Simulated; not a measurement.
With PBE in a plane-wave PAW code, CuAu in the L1₀ or tetragonal B2 structure (P4/mmm) relaxes to a = 2.877 Å, c = 3.624 Å. Au has 12 nearest neighbours from 2.72 Å (cuboctahedral); Cu has 12 nearest neighbours from 2.72 Å (cuboctahedral). Against the elements it lies at -0.055 eV/atom, with no fitted shifts.

Electronic character: metallic (no gap). Gap from PBE with spin–orbit coupling: none (metallic).

The bulk modulus is 141 GPa. The relaxed-ion elastic constants in GPa are C11 = 162, C12 = 127, C13 = 134, C33 = 149, C44 = 60.5, C66 = 37.0. The elastic constants imply a Debye temperature near 195 K. The highest mode at Γ lies at 185 cm⁻¹. Bader charges are Au -0.33, Cu +0.33 e.

Measured, for comparison: a (Å) 2.800 [temperature not stated; as given in Niraj K. Nepal, Santosh Adhikari, Jefferson E. Bates et al., Physical review. B. (2019), arXiv:1905.09348] against 2.877; c (Å) 3.670 [temperature not stated; as given in arXiv:1607.02532] against 3.624; ΔH_f (eV/atom) -0.09 [room temperature; 320 K; as given in Niraj K. Nepal, Santosh Adhikari, Jefferson E. Bates et al., Physical review. B. (2019), arXiv:1905.09348] against -0.05. The calculation is for a static lattice.

The cell was relaxed with PBE under the symmetry of its start; of distortions, only those at the zone centre were tested. The run is not spin-polarised. As this level gives no gap, shear constants depend on the k-mesh and smearing (Fermi–Dirac, 0.1 eV here). As this level gives no gap, phonon frequencies hold no LO–TO term and depend on the k-mesh and smearing (Fermi–Dirac, 0.1 eV here). Axis ratios of metals converge slowly with the k-mesh, so a and c are less sure than the volume. The references are the lowest solids computed at this level, not always the standard phases. Scalar-relativistic: spin–orbit coupling is off unless named, which matters more the heavier the elements.

Potentials: the later of the program's two PAW sets.
